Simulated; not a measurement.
SiNi in space group Pnma (No. 62; Ni on 4c, Si on 4c), plane-wave PAW r²SCAN, all energies at zero smearing, with the estimated change up to a 700 eV cutoff added, with one set of potentials and settings (totals compare only within such a set). Cell of 8 atoms (4 Ni, 4 Si): -25941.249 eV.

```
element                             reference phase  E (eV/atom)
-------  ------------------------------------------  -----------
Ni       Fm-3m, 1 atoms in the cell, spin-polarised   -5845.2912
Si                       Fd-3m, 2 atoms in the cell    -639.0667
```

Formation energy per atom, worked out: (-25941.249 − 4×(-5845.2912) − 4×(-639.0667))/8 = -0.477 eV/atom (-46 kJ per mol of atoms), at 0 K, without zero-point energy or fitted corrections.

Measured, for comparison: ΔH_f (eV/atom) -0.44 [room temperature; 298 K; as given in Amanda Wang, Ryan Kingsbury, Matthew McDermott et al., Scientific Reports (2021), doi:10.1038/s41598-021-94550-5] against -0.48. The calculation is for a static lattice.

The r²SCAN relaxation kept the symmetry of its start. The workflow began spin-polarised and lost its moments. The references are the lowest solids computed at this level, not always the standard phases.

Potentials: the later of the program's two PAW sets.
